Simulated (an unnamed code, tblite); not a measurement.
# The cluster NiS₂: which spin state is lowest

Is the singlet the ground state of the cluster NiS₂? Other spin states are computed and compared level by level.

Computed with the unnamed code, Gaussian basis. Level: as each input shows.

The runs, in order: triplet, relaxed (GFN1-xTB, GFN2-xTB, PBE0-D4/def2-TZVP, PBE-D4/def2-TZVP, r2SCAN-D4/def2-TZVP, B97M-V/def2-TZVP, r2SCAN0-D4/def2-TZVP, BHLYP-D4/def2-TZVP, B2PLYP/def2-TZVP, HSE06-D4/def2-TZVP, HF/STO-3G, CCSD(T)/def2-TZVPP, MP2/def2-TZVP, RPA/def2-TZVP); quintet, relaxed (GFN1-xTB, GFN2-xTB, PBE0-D4/def2-TZVP, PBE-D4/def2-TZVP, r2SCAN-D4/def2-TZVP, B97M-V/def2-TZVP, r2SCAN0-D4/def2-TZVP, BHLYP-D4/def2-TZVP, B2PLYP/def2-TZVP, HSE06-D4/def2-TZVP, HF/STO-3G, CCSD(T)/def2-TZVPP, MP2/def2-TZVP, RPA/def2-TZVP); broken-symmetry singlet, at the geometry of the singlet (PBE0-D4/def2-TZVP, PBE-D4/def2-TZVP, r2SCAN-D4/def2-TZVP); the singlet's energies come from earlier runs.

1 further run of the same task is left out (it didn't finish). Runs told in other sessions of the task aren't counted.

## Step 1: The geometry

The singlet was relaxed beforehand with PBE0-D4/def2-TZVP. At that level it is the lowest of the isomers that a small search found.

3 atoms, charge 0, spin multiplicity 1.

Atoms are counted from 1 here; the program's logs count them from 0.

Bond lengths: Ni1–S2 2.119 Å, Ni1–S3 2.119 Å, S2–S3 2.032 Å. Angles: S2–Ni1–S3 57.3°, Ni1–S2–S3 61.3°, Ni1–S3–S2 61.3°.

No spin-orbit coupling is included.

## Step 2: Relaxing the triplet

in.yaml reads:

```yaml
crystal:
  periodic: [false, false, false]
  atoms:
    - {symbol: Ni, position_ang: [-0.385391, 0.151667, -1.168298]}
    - {symbol: S, position_ang: [-0.765992, -0.237765, 0.879335]}
    - {symbol: S, position_ang: [1.151383, 0.086108, 0.288963]}
basis:
  gaussian: {orbitals: def2-TZVP}
magnetization: {spin_polarized: true, initial_magnetization: 2}
hamiltonian: {xc: pbe0, dispersion: d4}
scf: {lower_state_search: "off"}
output: {orbitals: {seedname: orbitals}}
relax: {f_tol: 0.02, max_steps: 100}
```

The run is started by

```console
> dft run in.yaml --threads 4 --pin off --events-out ev --progress --plain --max-ram 3916MiB
```

Output, shortened:

```text
Functional definition: PBE0
  name "PBE0"
  cite "Adamo & Barone, J. Chem. Phys. 110, 6158 (1999) doi:10.1063/1.478522"
  cite "Perdew, Burke & Ernzerhof, Phys. Rev. Lett. 77, 3865 (1996) doi:10.1103/PhysRevLett.77.3865"
  parent pbe
[...]
967 factors; integrals over basis functions are off by at most 3.2e-4 eV
[...]
mean field -62701.52001954 eV, -2304.2383601012 hartree, gradient 5.3e-6 eV, S^2 2.029979; 0 other end points of the search recorded, 0 dependent functions left out
[...]
reference -62701.52004415 eV, -2304.2383610057 hartree; 31, 29 occupied and 88, 90 virtual orbitals, 967 factors
[...]
relax step   3: F+E_penalty+E_count = -62701.61578397 eV  Δ(F+E_penalty+E_count) = -2.240e-3 eV  max|allowed force component| = 1.862e-2 eV/Å  Δτ_max = 0.0118 Å  (36 SCF iters, accepted)
Total energy: -62701.61580870 eV, -2304.2418802881 hartree
Atom 0 at    -0.391816     0.154205    -1.187831 Å, force    -0.005875     0.002324    -0.017884 eV/Å
Atom 1 at    -0.763244    -0.239115     0.889262 Å, force     0.018616     0.001482     0.004137 eV/Å
Atom 2 at     1.155059     0.084920     0.298569 Å, force    -0.012741    -0.003807     0.013747 eV/Å
Dipole moment:    -0.246733     0.097103    -0.747998 e Å
Checks for a lower state left out: stability, starts, cluster_reference, orbital_swaps, neighbouring_geometries, increment
```

Run time: 6.5 s. Hardware: 4 threads of Arm Neoverse V1, shared host.

Relaxation path:

| step | energy from step 1 (eV) | largest force component (eV/Å) |
| --- | --- | --- |
| 1 | 0.0000 | 0.4094 |
| 2 | -0.0047 | 0.2246 |
| 3 | -0.0070 | 0.0186 |

Close pairs (by a distance rule), those that changed most:

| bond | before (Å) | after (Å) | change (Å) |
| --- | --- | --- | --- |
| Ni1–S2 | 2.119 | 2.146 | +0.028 |
| Ni1–S3 | 2.119 | 2.146 | +0.028 |
| S2–S3 | 2.032 | 2.033 | +0.001 |

## Step 3: Triplet, GFN1-xTB

Tight binding, by tblite at 300 K electronic temperature and without a spin-polarisation term:

```python
tblite.interface.Calculator('GFN1-xTB', numbers, positions, charge=0, uhf=2).singlepoint()
```

Energy -311.2842 eV.

## Step 4: Triplet, GFN2-xTB

Tight binding, by tblite at 300 K electronic temperature and without a spin-polarisation term:

```python
tblite.interface.Calculator('GFN2-xTB', numbers, positions, charge=0, uhf=2).singlepoint()
```

Energy -305.7833 eV.

## Step 5: Triplet, PBE0-D4/def2-TZVP

start.molden holds the orbitals of an earlier run on this state, given as this run's starting guess.

in.yaml reads:

```yaml
crystal:
  periodic: [false, false, false]
  atoms:
    - {symbol: Ni, position_ang: [-0.391816, 0.154205, -1.187831]}
    - {symbol: S, position_ang: [-0.763244, -0.239115, 0.889262]}
    - {symbol: S, position_ang: [1.155059, 0.084920, 0.298569]}
basis:
  gaussian: {orbitals: def2-TZVP, initial_orbitals: start.molden}
magnetization: {spin_polarized: true, initial_magnetization: 2}
hamiltonian: {xc: pbe0, dispersion: d4}
output: {orbitals: {seedname: orbitals}}
```

The command is unchanged.

Output, shortened:

```text
Functional definition: PBE0
  name "PBE0"
  cite "Adamo & Barone, J. Chem. Phys. 110, 6158 (1999) doi:10.1063/1.478522"
  cite "Perdew, Burke & Ernzerhof, Phys. Rev. Lett. 77, 3865 (1996) doi:10.1103/PhysRevLett.77.3865"
  parent pbe
[...]
877 factors; integrals over basis functions are off by at most 8.6e-4 eV
[...]
mean field -62701.52702101 eV, -2304.2386174006 hartree, gradient 1.7e-5 eV, S^2 2.029636; 5 other end points of the search recorded, 0 dependent functions left out
reference -62701.52704574 eV, -2304.2386183095 hartree; 31, 29 occupied and 88, 90 virtual orbitals, 877 factors
Total energy: -62701.61579158 eV, -2304.2418796588 hartree
```

It took 5 s on 4 threads of Arm Neoverse V1, shared host.

From the report: HOMO -5.95 eV, LUMO -3.10 eV (over both spins); ⟨S²⟩ 2.030 (pure: 2.00).

## Step 6: Triplet, PBE-D4/def2-TZVP

in.yaml, as its differences from that of step 5:

```diff
@@ -9,3 +9,4 @@
 magnetization: {spin_polarized: true, initial_magnetization: 2}
-hamiltonian: {xc: pbe0, dispersion: d4}
+hamiltonian: {xc: pbe, dispersion: d4}
+scf: {omitted_lower_state_checks: [starts]}
 output: {orbitals: {seedname: orbitals}}
```

The command is unchanged.

Output, shortened:

```text
Functional definition: PBE
  name "PBE"
  cite "Perdew, Burke & Ernzerhof, Phys. Rev. Lett. 77, 3865 (1996) doi:10.1103/PhysRevLett.77.3865"
  parent pbe
[...]
969 factors; their error is unknown
[...]
mean field -62700.71079435 eV, -2304.2086216241 hartree, gradient 7.1e-6 eV, S^2 2.011468; 0 other end points of the search recorded, 0 dependent functions left out
reference -62700.71082751 eV, -2304.2086228426 hartree; 31, 29 occupied and 88, 90 virtual orbitals, 969 factors
Total energy: -62700.81745079 eV, -2304.2125411761 hartree
Checks for a lower state left out: starts
```

It took 1.6 s on 4 threads of Arm Neoverse V1, shared host.

HOMO -4.74 eV, LUMO -3.95 eV (over both spins); ⟨S²⟩ 2.011 (pure: 2.00).

## Step 7: Triplet, r2SCAN-D4/def2-TZVP

in.yaml, as its differences from that of step 6:

```diff
@@ -9,3 +9,3 @@
 magnetization: {spin_polarized: true, initial_magnetization: 2}
-hamiltonian: {xc: pbe, dispersion: d4}
+hamiltonian: {xc: r2scan, dispersion: d4}
 scf: {omitted_lower_state_checks: [starts]}
```

Same command.

Output, shortened:

```text
Functional definition: r2SCAN
  name "r2SCAN"
  cite "Furness, Kaplan, Ning, Perdew & Sun, J. Phys. Chem. Lett. 11, 8208 (2020) doi:10.1021/acs.jpclett.0c02405"
  cite "Furness, Kaplan, Ning, Perdew & Sun, J. Phys. Chem. Lett. 11, 9248 (2020) doi:10.1021/acs.jpclett.0c03077"
  parent r2scan
[...]
969 factors; their error is unknown
[...]
mean field -62714.11496909 eV, -2304.7012159603 hartree, gradient 2.6e-5 eV, S^2 2.026225; 0 other end points of the search recorded, 0 dependent functions left out
reference -62714.11498205 eV, -2304.7012164364 hartree; 31, 29 occupied and 88, 90 virtual orbitals, 969 factors
Total energy: -62714.13479199 eV, -2304.7019444382 hartree
Checks for a lower state left out: starts
```

Run time: 4.5 s. Hardware: 4 threads of Arm Neoverse V1, shared host.

HOMO -5.03 eV, LUMO -3.83 eV (over both spins); ⟨S²⟩ 2.026 (pure: 2.00).

## Step 8: Triplet, B97M-V/def2-TZVP

in.yaml, as its differences from that of step 7:

```diff
@@ -9,3 +9,3 @@
 magnetization: {spin_polarized: true, initial_magnetization: 2}
-hamiltonian: {xc: r2scan, dispersion: d4}
+hamiltonian: {xc: {name: B97M-V}}
 scf: {omitted_lower_state_checks: [starts]}
```

Launched as before.

Output, shortened:

```text
Functional definition: B97M-V
  name "B97M-V"
  cite "Mardirossian & Head-Gordon, J. Chem. Phys. 142, 074111 (2015) doi:10.1063/1.4907719"
  cite "Becke, J. Chem. Phys. 107, 8554 (1997) doi:10.1063/1.475007"
  cite "Vydrov & Van Voorhis, J. Chem. Phys. 133, 244103 (2010) doi:10.1063/1.3521275"
  # Of w^i u^j: cxij and so on, Table III.
[...]
  gx(w, u) = cx00 + cx01*u + cx02*u^2 + (cx10 + cx11*u)*w
[...]
      + integral(e_c_pw_mod_opposite_spin*gos(b97_w_opposite, b97_u_opposite)) + vv10(b, c)
[...]
969 factors; their error is unknown
[...]
mean field -62701.40364165 eV, -2304.2340832928 hartree, gradient 1.2e-5 eV, S^2 2.019134; 0 other end points of the search recorded, 0 dependent functions left out
reference -62701.40369171 eV, -2304.2340851325 hartree; 31, 29 occupied and 88, 90 virtual orbitals, 969 factors
Total energy: -62701.40369171 eV, -2304.2340851325 hartree
Checks for a lower state left out: starts
```

It took 18 s on 4 threads of Arm Neoverse V1, shared host.

HOMO -5.03 eV, LUMO -3.90 eV (over both spins); ⟨S²⟩ 2.019 (pure: 2.00).

## Step 9: Triplet, r2SCAN0-D4/def2-TZVP

in.yaml, as its differences from that of step 8:

```diff
@@ -9,3 +9,3 @@
 magnetization: {spin_polarized: true, initial_magnetization: 2}
-hamiltonian: {xc: {name: B97M-V}}
+hamiltonian: {xc: {name: r2SCAN0}, dispersion: d4}
 scf: {omitted_lower_state_checks: [starts]}
```

The command is unchanged.

Output, shortened:

```text
Functional definition: r2SCAN0
  name "r2SCAN0"
  cite "Bursch, Neugebauer, Ehlert & Grimme, J. Chem. Phys. 156, 134105 (2022) doi:10.1063/5.0086040"
  cite "Furness, Kaplan, Ning, Perdew & Sun, J. Phys. Chem. Lett. 11, 8208 (2020) doi:10.1021/acs.jpclett.0c02405"
  cite "Furness, Kaplan, Ning, Perdew & Sun, J. Phys. Chem. Lett. 11, 9248 (2020) doi:10.1021/acs.jpclett.0c03077"
  parent r2scan
[...]
877 factors; integrals over basis functions are off by at most 8.6e-4 eV
[...]
mean field -62711.91412384 eV, -2304.6203363889 hartree, gradient 2.2e-5 eV, S^2 2.043157; 0 other end points of the search recorded, 0 dependent functions left out
reference -62711.91413382 eV, -2304.6203367559 hartree; 31, 29 occupied and 88, 90 virtual orbitals, 877 factors
Total energy: -62711.93965691 eV, -2304.6212747121 hartree
Checks for a lower state left out: starts
```

It took 7 s on 4 threads of Arm Neoverse V1, shared host.

HOMO -6.12 eV, LUMO -2.99 eV (over both spins); ⟨S²⟩ 2.043 (pure: 2.00).

## Step 10: Triplet, BHLYP-D4/def2-TZVP

in.yaml, as its differences from that of step 9:

```diff
@@ -9,3 +9,3 @@
 magnetization: {spin_polarized: true, initial_magnetization: 2}
-hamiltonian: {xc: {name: r2SCAN0}, dispersion: d4}
+hamiltonian: {xc: {name: BHLYP}, dispersion: d4}
 scf: {omitted_lower_state_checks: [starts]}
```

Same command.

Output, shortened:

```text
Functional definition: BHLYP
  name "BHLYP"
  cite "Becke, J. Chem. Phys. 98, 1372 (1993) doi:10.1063/1.464304"
  cite "Becke, Phys. Rev. A 38, 3098 (1988) doi:10.1103/PhysRevA.38.3098"
  cite "Lee, Yang & Parr, Phys. Rev. B 37, 785 (1988) doi:10.1103/PhysRevB.37.785"
[...]
877 factors; integrals over basis functions are off by at most 8.6e-4 eV
[...]
mean field -62713.39348431 eV, -2304.6747018836 hartree, gradient 1.3e-5 eV, S^2 2.034763; 0 other end points of the search recorded, 0 dependent functions left out
reference -62713.39361906 eV, -2304.6747068355 hartree; 31, 29 occupied and 88, 90 virtual orbitals, 877 factors
Total energy: -62713.56472377 eV, -2304.6809948175 hartree
Checks for a lower state left out: starts
```

Wall time 4.4 s (4 threads of Arm Neoverse V1, shared host).

HOMO -6.92 eV, LUMO -2.10 eV (over both spins); ⟨S²⟩ 2.035 (pure: 2.00).

## Step 11: Triplet, B2PLYP/def2-TZVP

in.yaml, as its differences from that of step 10:

```diff
@@ -9,4 +9,3 @@
 magnetization: {spin_polarized: true, initial_magnetization: 2}
-hamiltonian: {xc: {name: BHLYP}, dispersion: d4}
+hamiltonian: {xc: {name: B2PLYP}}
 scf: {omitted_lower_state_checks: [starts]}
-output: {orbitals: {seedname: orbitals}}
```

Same command.

Output, shortened:

```text
Functional definition: B2PLYP
  name "B2PLYP"
  cite "Grimme, J. Chem. Phys. 124, 034108 (2006) doi:10.1063/1.2148954"
  cite "Becke, Phys. Rev. A 38, 3098 (1988) doi:10.1103/PhysRevA.38.3098"
  cite "Lee, Yang & Parr, Phys. Rev. B 37, 785 (1988) doi:10.1103/PhysRevB.37.785"
[...]
877 factors; integrals over basis functions are off by at most 8.6e-4 eV
[...]
mean field -62693.69767570 eV, -2303.9508942673 hartree, gradient 7.7e-6 eV, S^2 2.038905; 0 other end points of the search recorded, 0 dependent functions left out
15 core orbitals not correlated: weight in the atoms' cores, before any rotation towards them, 1.000 or more for the frozen orbitals, at most 0.000 for the correlated occupied ones
reference -62693.69780174 eV, -2303.9508988992 hartree; 16, 14 occupied and 88, 90 virtual orbitals, 877 factors
second order -33.41038398 eV of doubles, -0.00000000 eV of singles
Total energy: -62702.71860541 eV, -2304.2824073197 hartree
Checks for a lower state left out: starts
```

Run time: 4.7 s. Hardware: 4 threads of Arm Neoverse V1, shared host.

⟨S²⟩ 2.039 (pure: 2.00).

## Step 12: Triplet, HSE06-D4/def2-TZVP

in.yaml, as its differences from that of step 11:

```diff
@@ -9,3 +9,4 @@
 magnetization: {spin_polarized: true, initial_magnetization: 2}
-hamiltonian: {xc: {name: B2PLYP}}
+hamiltonian: {xc: hse06, dispersion: d4}
 scf: {omitted_lower_state_checks: [starts]}
+output: {orbitals: {seedname: orbitals}}
```

Same command.

Output, shortened:

```text
Functional definition: HSE06
  name "HSE06"
  cite "Heyd, Scuseria & Ernzerhof, J. Chem. Phys. 118, 8207 (2003) doi:10.1063/1.1564060"
  cite "Krukau, Vydrov, Izmaylov & Scuseria, J. Chem. Phys. 125, 224106 (2006) doi:10.1063/1.2404663"
  cite "Heyd & Scuseria, J. Chem. Phys. 120, 7274 (2004) doi:10.1063/1.1668634"
  cite "Ernzerhof & Perdew, J. Chem. Phys. 109, 3313 (1998) doi:10.1063/1.476928"
[...]
877 factors; integrals over basis functions are off by at most 8.6e-4 eV
55 factors; integrals over basis functions are off by at most 1.3e-6 eV
[...]
mean field -62701.02813901 eV, -2304.2202838251 hartree, gradient 2.5e-5 eV, S^2 2.029381; 0 other end points of the search recorded, 0 dependent functions left out
reference -62701.02817192 eV, -2304.2202850347 hartree; 31, 29 occupied and 88, 90 virtual orbitals, 877 factors
Total energy: -62701.11272138 eV, -2304.2233921699 hartree
Checks for a lower state left out: starts
```

It took 3.4 s on 4 threads of Arm Neoverse V1, shared host.

Report: HOMO -5.56 eV, LUMO -3.48 eV (over both spins); ⟨S²⟩ 2.029 (pure: 2.00).

## Step 13: Triplet, HF/STO-3G

in.yaml, as its differences from that of step 12:

```diff
@@ -7,5 +7,5 @@
 basis:
-  gaussian: {orbitals: def2-TZVP, initial_orbitals: start.molden}
+  gaussian: {orbitals: STO-3G}
 magnetization: {spin_polarized: true, initial_magnetization: 2}
-hamiltonian: {xc: hse06, dispersion: d4}
+hamiltonian: {xc: hf}
 scf: {omitted_lower_state_checks: [starts]}
```

Same command.

Output, shortened:

```text
Functional definition: HF
  name "HF"
  cite "Fock, Z. Phys. 61, 126 (1930) doi:10.1007/BF01340294"
  parent pbe
[...]
353 factors; integrals over basis functions are off by at most 2.4e-4 eV
[...]
mean field -61950.25270253 eV, -2276.6297954287 hartree, gradient 2.6e-6 eV, S^2 3.046705; 1 other end points of the search recorded, 0 dependent functions left out
reference -61950.25270253 eV, -2276.6297954287 hartree; 31, 29 occupied and 5, 7 virtual orbitals, 353 factors
Total energy: -61950.25270253 eV, -2276.6297954287 hartree
Checks for a lower state left out: starts
```

Run time: 0.65 s. Hardware: 4 threads of Arm Neoverse V1, shared host.

From the report: HOMO -5.12 eV, LUMO 2.25 eV (over both spins); ⟨S²⟩ 3.047 (pure: 2.00); the next solution that the search met lies 0.118 eV higher. Doubts: spin contamination.

## Step 14: Triplet, CCSD(T)/def2-TZVPP

in.yaml, as its differences from that of step 13:

```diff
@@ -7,6 +7,6 @@
 basis:
-  gaussian: {orbitals: STO-3G}
+  gaussian: {orbitals: def2-TZVPP, initial_orbitals: start.molden}
 magnetization: {spin_polarized: true, initial_magnetization: 2}
-hamiltonian: {xc: hf}
-scf: {omitted_lower_state_checks: [starts]}
+correlation: {method: ccsd_t}
+scf: {omitted_lower_state_checks: [starts, cluster_reference]}
 output: {orbitals: {seedname: orbitals}}
```

Same command.

Output, shortened:

```text
Functional definition: HF
  name "HF"
  cite "Fock, Z. Phys. 61, 126 (1930) doi:10.1007/BF01340294"
  parent pbe
[...]
931 factors; integrals over basis functions are off by at most 8.1e-4 eV
[...]
mean field -62638.01163814 eV, -2301.9044701324 hartree, gradient 1.7e-6 eV, S^2 2.061673; 0 other end points of the search recorded, 0 dependent functions left out
[...]
reference -62638.01163814 eV, -2301.9044701324 hartree; 16, 14 occupied and 117, 119 virtual orbitals, 931 factors
second order -30.62128299 eV of doubles, -0.00000000 eV of singles
cycle   1  -26.90760939 eV  change     3.7e0 eV  update   2.5e-1
[...]
cycle  25  -29.06470909 eV  change    3.7e-6 eV  update   4.3e-6
perturbative correction -1.31430287 eV, -0.0482997397 hartree
Total energy: -62668.39065010 eV, -2303.0208782303 hartree
Checks for a lower state left out: starts, cluster_reference
```

Wall time 37 s (4 threads of Arm Neoverse V1, shared host); peak memory 1.5 GiB.

Report: Hartree-Fock HOMO -8.53 eV, LUMO 0.46 eV (over both spins); ⟨S²⟩ 2.062 (pure: 2.00); T1 0.047.

(Part 1 of 3 ends here.)
